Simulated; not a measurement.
**C₃H₇Cl: one molecule under many settings**

Aim: run C₃H₇Cl under a spread of inputs, and see what each costs and gives.

Program: an electronic-structure code, Gaussian basis. Level of theory: the settings change from run to run. These are calculated values, not measurements.

## (1) The molecule

An earlier PBE0-D4 in a triple-zeta def2 set relaxation fixed the geometry.

11 atoms, charge 0, spin multiplicity 1.

Atoms are counted from 1 here; the program's logs count them from 0.

Bond lengths: C1–C2 1.511 Å, C1–H5 1.090 Å, C1–H6 1.092 Å, C1–H7 1.094 Å, C2–C3 1.511 Å, C2–Cl4 1.804 Å, C2–H8 1.091 Å, C3–H9 1.094 Å, C3–H10 1.092 Å, C3–H11 1.090 Å. Angles: C2–C1–H5 111.3°, C2–C1–H6 110.6°, C2–C1–H7 109.5°, H5–C1–H6 108.5°, H5–C1–H7 108.5°, H6–C1–H7 108.4°, C1–C2–C3 113.3°, C1–C2–Cl4 109.2°, C1–C2–H8 110.2°, C3–C2–Cl4 109.2°, C3–C2–H8 110.2°, Cl4–C2–H8 104.2°, C2–C3–H9 109.5°, C2–C3–H10 110.6°, C2–C3–H11 111.3°, H9–C3–H10 108.4°, H9–C3–H11 108.5°, H10–C3–H11 108.5°.

## (2) B97M-V/pcseg-2

This run has atoms shaken by 0.15 Å, relativity set to none, high accuracy.

File in.yaml:

```yaml
crystal:
  periodic: [false, false, false]
  atoms:
    - {symbol: C, position_ang: [-0.524925, 1.128684, -0.499873]}
    - {symbol: C, position_ang: [0.039079, -0.351970, -0.503142]}
    - {symbol: C, position_ang: [0.663702, -0.475941, 0.970610]}
    - {symbol: Cl, position_ang: [-1.319696, -1.710391, -0.376121]}
    - {symbol: H, position_ang: [-0.995296, 0.918289, -1.533885]}
    - {symbol: H, position_ang: [-1.360651, 1.310424, -0.077399]}
    - {symbol: H, position_ang: [0.361432, 1.404969, -0.885331]}
    - {symbol: H, position_ang: [0.796704, -0.641636, -1.324075]}
    - {symbol: H, position_ang: [1.464558, 0.249936, 1.137886]}
    - {symbol: H, position_ang: [0.523457, -0.155655, 1.516721]}
    - {symbol: H, position_ang: [0.857127, -1.438262, 1.193971]}
basis:
  gaussian: {orbitals: pcseg-2}
hamiltonian: {xc: {name: B97M-V}, pseudopotentials: {relativity: none}}
accuracy: high
output: {forces: true}
```

Run with:

```
$ dft run in.yaml --threads 4 --pin off --events-out ev --progress --plain --max-ram 10444MiB
```

Standard output:

```text
Functional definition: B97M-V
  name "B97M-V"
  cite "Mardirossian & Head-Gordon, J. Chem. Phys. 142, 074111 (2015) doi:10.1063/1.4907719"
  cite "Becke, J. Chem. Phys. 107, 8554 (1997) doi:10.1063/1.475007"
  cite "Vydrov & Van Voorhis, J. Chem. Phys. 133, 244103 (2010) doi:10.1063/1.3521275"
  # Of w^i u^j: cxij and so on, Table III.
  parameter cx00 = 1.000
  parameter cx01 = 1.308
  parameter cx02 = 1.901
  parameter cx10 = 0.416
  parameter cx11 = 3.070
  parameter css00 = 1.000
  parameter css02 = -1.855
  parameter css10 = -5.668
  parameter css32 = -20.497
  parameter css42 = -20.364
  parameter cos00 = 1.000
  parameter cos01 = 1.573
  parameter cos03 = -6.298
  parameter cos10 = 2.535
  parameter cos32 = -6.427
  parameter b = 6.0
  parameter c = 0.01
  gx(w, u) = cx00 + cx01*u + cx02*u^2 + (cx10 + cx11*u)*w
  gss(w, u) = css00 + css02*u^2 + css10*w + (css32*w^3 + css42*w^4)*u^2
  gos(w, u) = cos00 + cos01*u + cos03*u^3 + cos10*w + cos32*w^3*u^2
  exchange = spin_sum(e_x_unif_s*gx(b97_w, b97_u_x))
  correlation = spin_sum(e_c_pw_mod_same_spin*gss(b97_w, b97_u_same))
      + integral(e_c_pw_mod_opposite_spin*gos(b97_w_opposite, b97_u_opposite)) + vv10(b, c)
4056 factors; integrals over basis functions are off by at most 4.9e-9 eV
mean field evaluation 1: about -15717.5344 eV, gradient 8.5e1 eV
mean field evaluation 2: about -15698.0454 eV, gradient 1.1e2 eV
mean field evaluation 4: about -15733.3077 eV, gradient 1.1e1 eV
mean field evaluation 8: about -15733.6115 eV, gradient 7.4e-1 eV
mean field evaluation 16: about -15733.6127 eV, gradient 1.0e-4 eV
mean field -15733.61270541 eV, -578.1996022979 hartree, gradient 5.3e-8 eV, S^2 0.000000; 0 other end points of the search recorded, 0 dependent functions left out
the calculation of the forces begins
reference -15733.61271209 eV, -578.1996025437 hartree; 21, 21 occupied and 201, 201 virtual orbitals, 4056 factors
Total energy: -15733.61271209 eV, -578.1996025437 hartree
Atom 0 at    -0.524925     1.128684    -0.499873 Å, force     2.224175    -7.319599    -8.107313 eV/Å
Atom 1 at     0.039079    -0.351970    -0.503142 Å, force    -0.292105    -0.384738     5.131541 eV/Å
Atom 2 at     0.663702    -0.475941     0.970610 Å, force    16.530739   -28.433990   -55.074111 eV/Å
Atom 3 at    -1.319696    -1.710391    -0.376121 Å, force     0.873253     1.105170    -0.776122 eV/Å
Atom 4 at    -0.995296     0.918289    -1.533885 Å, force     0.140954     1.243769     0.650807 eV/Å
Atom 5 at    -1.360651     1.310424    -0.077399 Å, force    -4.371247     2.023291     4.376630 eV/Å
Atom 6 at     0.361432     1.404969    -0.885331 Å, force     2.596829     3.688179     0.078583 eV/Å
Atom 7 at     0.796704    -0.641636    -1.324075 Å, force    -1.698163     0.635811     1.428217 eV/Å
Atom 8 at     1.464558     0.249936     1.137886 Å, force     2.575743    -0.723384    -2.047156 eV/Å
Atom 9 at     0.523457    -0.155655     1.516721 Å, force   -19.996692    30.920831    53.802850 eV/Å
Atom 10 at     0.857127    -1.438262     1.193971 Å, force     1.416512    -2.755341     0.536073 eV/Å
Dipole moment:     0.308061     0.411084    -0.004983 e Å
```

Wall time 44 s (4 threads of Arm Neoverse V1, shared host); peak memory 1.6 GiB.

Largest force 65.197 eV/Å, dipole 2.47 D.

## (3) revPBE0/def2-mTZVPP

This run has D4 dispersion.

File in.yaml:

```yaml
crystal:
  periodic: [false, false, false]
  atoms:
    - {symbol: C, position_ang: [-0.488195, 0.965337, -0.691949]}
    - {symbol: C, position_ang: [-0.009921, -0.430331, -0.367499]}
    - {symbol: C, position_ang: [0.650753, -0.535629, 0.986875]}
    - {symbol: Cl, position_ang: [-1.407555, -1.568605, -0.436956]}
    - {symbol: H, position_ang: [-0.967017, 1.002384, -1.670741]}
    - {symbol: H, position_ang: [-1.204595, 1.309900, 0.056778]}
    - {symbol: H, position_ang: [0.363142, 1.652230, -0.695854]}
    - {symbol: H, position_ang: [0.666090, -0.788054, -1.145958]}
    - {symbol: H, position_ang: [1.526280, 0.119385, 1.018851]}
    - {symbol: H, position_ang: [-0.038462, -0.227132, 1.775769]}
    - {symbol: H, position_ang: [0.974782, -1.556387, 1.191184]}
basis:
  gaussian: {orbitals: def2-mTZVPP}
hamiltonian: {xc: {name: revPBE0}, dispersion: d4}
output: {forces: true}
```

The command is unchanged.

Standard output:

```text
Functional definition: revPBE0
  name "revPBE0"
  cite "Zhang & Yang, Phys. Rev. Lett. 80, 890 (1998) doi:10.1103/PhysRevLett.80.890"
  cite "Adamo & Barone, J. Chem. Phys. 110, 6158 (1999) doi:10.1063/1.478522"
  cite "Perdew, Burke & Ernzerhof, Phys. Rev. Lett. 77, 3865 (1996) doi:10.1103/PhysRevLett.77.3865"
  parameter a = 0.25
  parameter kappa = 1.245
  parameter beta = 0.06672455060314922
  exchange = (1 - a)*pbe_x(kappa = kappa, mu = beta*pi^2/3) + a*exact_x
  correlation = pbe_c(beta = beta)
1106 factors; integrals over basis functions are off by at most 1.2e-3 eV
mean field evaluation 1: about -15739.7666 eV, gradient 5.3e1 eV
mean field evaluation 2: about -15736.9710 eV, gradient 6.1e1 eV
mean field evaluation 4: about -15746.1450 eV, gradient 2.6e0 eV
mean field evaluation 8: about -15746.3681 eV, gradient 1.1e-1 eV
mean field evaluation 16: about -15746.3682 eV, gradient 2.4e-5 eV
mean field -15746.36818726 eV, -578.6683576102 hartree, gradient 2.4e-5 eV, S^2 0.000000; 0 other end points of the search recorded, 0 dependent functions left out
the calculation of the forces begins
reference -15746.36821833 eV, -578.6683587520 hartree; 21, 21 occupied and 98, 98 virtual orbitals, 1106 factors
Total energy: -15746.84548234 eV, -578.6858978809 hartree
Atom 0 at    -0.488195     0.965337    -0.691949 Å, force    -0.039669     0.114454    -0.011283 eV/Å
Atom 1 at    -0.009921    -0.430331    -0.367499 Å, force     0.226877     0.065355    -0.095431 eV/Å
Atom 2 at     0.650753    -0.535629     0.986875 Å, force     0.044945     0.003196     0.113028 eV/Å
Atom 3 at    -1.407555    -1.568605    -0.436956 Å, force    -0.274981    -0.220674    -0.010836 eV/Å
Atom 4 at    -0.967017     1.002384    -1.670741 Å, force    -0.013485     0.006081    -0.030144 eV/Å
Atom 5 at    -1.204595     1.309900     0.056778 Å, force    -0.016778     0.014627     0.014017 eV/Å
Atom 6 at     0.363142     1.652230    -0.695854 Å, force     0.021995     0.019656    -0.001931 eV/Å
Atom 7 at     0.666090    -0.788054    -1.145958 Å, force     0.023535     0.004143    -0.012197 eV/Å
Atom 8 at     1.526280     0.119385     1.018851 Å, force     0.024793     0.015957     0.002110 eV/Å
Atom 9 at    -0.038462    -0.227132     1.775769 Å, force    -0.010595     0.006410     0.023212 eV/Å
Atom 10 at     0.974782    -1.556387     1.191184 Å, force     0.013362    -0.029205     0.009455 eV/Å
Dipole moment:     0.349307     0.309408     0.039639 e Å
```

Wall time 1.4 s (4 threads of Arm Neoverse V1, shared host).

Largest force 0.353 eV/Å, dipole 2.25 D.

## (4) revPBE0/cc-pVTZ

This run has density fitting with def2-universal-jkfit, a point charge of 1.00 e beside it, D4 dispersion, the search for lower states set to off.

Edit in.yaml of step 3 so:

```diff
@@ -15,4 +15,4 @@
 basis:
-  gaussian: {orbitals: def2-mTZVPP}
+  gaussian: {orbitals: cc-pVTZ, fitting: {mean_field: def2-universal-jkfit}, point_charges: [{charge: 1.00, position_ang: [4.193, -0.135, 0.568]}]}
 hamiltonian: {xc: {name: revPBE0}, dispersion: d4}
-output: {forces: true}
+scf: {lower_state_search: off}
```

Launched as before.

Standard output:

```text
Functional definition: revPBE0
  name "revPBE0"
  cite "Zhang & Yang, Phys. Rev. Lett. 80, 890 (1998) doi:10.1103/PhysRevLett.80.890"
  cite "Adamo & Barone, J. Chem. Phys. 110, 6158 (1999) doi:10.1063/1.478522"
  cite "Perdew, Burke & Ernzerhof, Phys. Rev. Lett. 77, 3865 (1996) doi:10.1103/PhysRevLett.77.3865"
  parameter a = 0.25
  parameter kappa = 1.245
  parameter beta = 0.06672455060314922
  exchange = (1 - a)*pbe_x(kappa = kappa, mu = beta*pi^2/3) + a*exact_x
  correlation = pbe_c(beta = beta)
these checks for a lower state are left out or cut short: stability, starts, cluster_reference, orbital_swaps, neighbouring_geometries, increment
479 factors; integrals over basis functions are off by at most 9.4e-1 eV
mean field evaluation 1: about -15739.1536 eV, gradient 5.7e1 eV
mean field evaluation 2: about -15734.9244 eV, gradient 6.8e1 eV
mean field evaluation 4: about -15746.7498 eV, gradient 3.4e0 eV
mean field evaluation 8: about -15746.7716 eV, gradient 2.2e-2 eV
mean field evaluation 16: about -15746.7716 eV, gradient 5.1e-6 eV
mean field -15746.77155802 eV, -578.6831812121 hartree, gradient 5.2e-6 eV, S^2 0.000000; 0 other end points of the search recorded, 0 dependent functions left out
reference -15746.77159126 eV, -578.6831824336 hartree; 21, 21 occupied and 201, 201 virtual orbitals, 479 factors
Total energy: -15747.24885527 eV, -578.7007215625 hartree
Checks for a lower state left out: stability, starts, cluster_reference, orbital_swaps, neighbouring_geometries, increment
```

Run time: 1 s. Hardware: 4 threads of Arm Neoverse V1, shared host.

## (5) PBEsol/x2c-TZVPPall

Options: charge -1, multiplicity 2.

Edit in.yaml of step 4 so:

```diff
@@ -15,4 +15,6 @@
 basis:
-  gaussian: {orbitals: cc-pVTZ, fitting: {mean_field: def2-universal-jkfit}, point_charges: [{charge: 1.00, position_ang: [4.193, -0.135, 0.568]}]}
-hamiltonian: {xc: {name: revPBE0}, dispersion: d4}
-scf: {lower_state_search: off}
+  gaussian: {orbitals: x2c-TZVPPall}
+total_charge: -1
+magnetization: {spin_polarized: true, initial_magnetization: 1}
+hamiltonian: {xc: {name: PBEsol}}
+output: {forces: true}
```

Same command.

Standard output:

```text
Functional definition: PBEsol
  name "PBEsol"
  cite "Perdew et al., Phys. Rev. Lett. 100, 136406 (2008) doi:10.1103/PhysRevLett.100.136406"
  cite "Perdew, Burke & Ernzerhof, Phys. Rev. Lett. 77, 3865 (1996) doi:10.1103/PhysRevLett.77.3865"
  parent pbesol
  exchange = pbesol_x
  correlation = pbesol_c
1250 factors; their error is unknown
mean field evaluation 1: about -15735.7243 eV, gradient 4.3e1 eV
mean field evaluation 2: about -15717.1260 eV, gradient 7.1e1 eV
mean field evaluation 4: about -15743.3987 eV, gradient 1.3e1 eV
mean field evaluation 8: about -15744.6592 eV, gradient 2.5e-1 eV
mean field evaluation 16: about -15744.6247 eV, gradient 7.7e-3 eV
mean field evaluation 32: about -15742.8508 eV, gradient 2.9e0 eV
mean field -15744.62465182 eV, -578.6042838646 hartree, gradient 1.6e-5 eV, S^2 0.750895; 6 other end points of the search recorded, 0 dependent functions left out
the calculation of the forces begins
reference -15744.62469785 eV, -578.6042855561 hartree; 22, 21 occupied and 211, 212 virtual orbitals, 1250 factors
Total energy: -15744.62469785 eV, -578.6042855561 hartree
Relativity: scalar
Atom 0 at    -0.488195     0.965337    -0.691949 Å, force     0.284725    -0.197259     0.278645 eV/Å
Atom 1 at    -0.009921    -0.430331    -0.367499 Å, force     0.588618     0.976324     0.473607 eV/Å
Atom 2 at     0.650753    -0.535629     0.986875 Å, force    -0.104243     0.315645    -0.295163 eV/Å
Atom 3 at    -1.407555    -1.568605    -0.436956 Å, force    -1.020166    -0.790645    -0.014842 eV/Å
Atom 4 at    -0.967017     1.002384    -1.670741 Å, force    -0.371592    -0.103499    -0.873420 eV/Å
Atom 5 at    -1.204595     1.309900     0.056778 Å, force    -0.383545     0.185170     0.475634 eV/Å
Atom 6 at     0.363142     1.652230    -0.695854 Å, force     0.352316     0.187029    -0.007055 eV/Å
Atom 7 at     0.666090    -0.788054    -1.145958 Å, force     0.505316    -0.114780    -0.445377 eV/Å
Atom 8 at     1.526280     0.119385     1.018851 Å, force     0.313404     0.238200    -0.064325 eV/Å
Atom 9 at    -0.038462    -0.227132     1.775769 Å, force    -0.413659     0.224613     0.431484 eV/Å
Atom 10 at     0.974782    -1.556387     1.191184 Å, force     0.248826    -0.920796     0.040812 eV/Å
Dipole moment:    -0.322984    -0.205306     0.035580 e Å
```

Run time: 6.5 s. Hardware: 4 threads of Arm Neoverse V1, shared host.

Largest force 1.291 eV/Å, ⟨S²⟩ 0.751.

[end of part 1 of 2]
